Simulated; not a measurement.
BeO, first-principles data

BeO:
```
CELL_PARAMETERS angstrom
      2.66480     0.00000     0.00000
     -1.33240     2.30779     0.00000
      0.00000     0.00000     4.32949
ATOMIC_POSITIONS crystal
  Be 0.33333 0.66667 0.99998
  Be 0.66667 0.33333 0.49998
  O  0.33333 0.66667 0.37752
  O  0.66667 0.33333 0.87752
```

Space group P6_3mc (No. 186), wurtzite; conventional cell a = b = 2.665 Å, c = 4.329 Å, α = β = 90.00°, γ = 120.00°.

Method: DFT-LDA with PAW potentials. The cell and atoms are relaxed at this level. Other levels are named where they apply.

### Cell and energy

| Quantity | Value |
|---|---|
| Volume per atom | 6.66 Å³ |
| Density | 3.12 g/cm³ |
| Formation energy from the elements (no fitted shifts) | -2.94 eV/atom |

### Electronic structure

| Item | Value |
|---|---|
| Band gap | 7.94 eV (direct) |
| Valence-band maximum | at Γ |
| Conduction-band minimum | at Γ |
| Electron effective mass | 0.58, 0.68, 0.68 mₑ (principal values) |
| Hole effective mass | 0.39, 3.3, 3.3 mₑ (principal values) |

### Mechanics

| Quantity | Result |
|---|---|
| Bulk modulus (Birch–Murnaghan fit) | 232 GPa |
| Pressure derivative B′ | 3.7 |
| Elastic constants (relaxed ions, GPa) | C11 = 463, C12 = 134, C13 = 95.8, C33 = 506, C44 = 145 |
| Mechanical stability | stable (all eigenvalues of C positive) |
| Hill bulk and shear moduli | 232 and 163 GPa |
| Young's modulus | 396 GPa |
| Poisson's ratio | 0.21 |
| Debye temperature from the elastic constants | 1270 K |
| Piezoelectric stress constants (proper, relaxed ions, C/m²) | e15 = e24 = -0.11, e31 = e32 = -0.26, e33 = 0.45 |

### Dielectric response

| Quantity | Value |
|---|---|
| Electronic dielectric constant ε∞ (DFPT) | 3.08 (xx = yy), 3.14 (zz) |
| Static dielectric constant ε0 (ions relaxed, cell fixed) | 6.57 (xx = yy), 7.31 (zz) |
| Born charges (a third of the trace) | Be +1.79, O -1.79 e |
| Largest static χ(2) component | 0.57 pm/V |

### Phonons

| Quantity | Value |
|---|---|
| Highest zone-centre frequency (without LO–TO term) | 895 cm^-1 |
| Zone-centre stability | no imaginary mode at Γ |
| Dynamical stability on the path | stable (no imaginary branch) |
| Zero-point energy | 118.2 meV/atom |
| Vibrational entropy at 300 K | 6.8 J/(K·mol of atoms) |

Measured values beside these (the calculation is for a static lattice, so differences also hold thermal and zero-point effects unless the basis says static lattice):

```tsv
quantity	measured	LDA	basis and source
gap (eV)	11.29	7.94	Γ/Γ; static lattice; as given in Anna Miglio, Véronique Brousseau-Couture, Emile Godbout et al., npj Computational Materials (2020), arXiv:2011.12765
ε∞	2.95	3.10	temperature not stated; as given in Jiangang He, Cesare Franchini, Journal of Physics Condensed Matter (2017), arXiv:1706.08159
K_Hill (GPa)	224	232	temperature not stated; as given in Cormac Toher, Corey Oses, Jose J. Plata et al., Physical Review Materials (2017), arXiv:1611.05714
C11 (GPa)	461	463	temperature not stated; as given in arXiv:1811.08464
C12 (GPa)	126	134	temperature not stated; as given in arXiv:1811.08464
C13 (GPa)	88.5	95.8	temperature not stated; as given in arXiv:1811.08464
C33 (GPa)	492	506	temperature not stated; as given in arXiv:1811.08464
C44 (GPa)	148	145	temperature not stated; as given in arXiv:1811.08464
```

The LDA relaxation kept the symmetry of its start. Signs of piezoelectric constants follow the polarity of the cell as given. The references are the lowest solids computed at this level, not always the standard phases (solids in place of the gases).

Potentials: the earlier of the program's two PAW sets. The files were generated under PBE; for other functionals the program regenerates the frozen cores, and for LDA and PBEsol the local potential too.
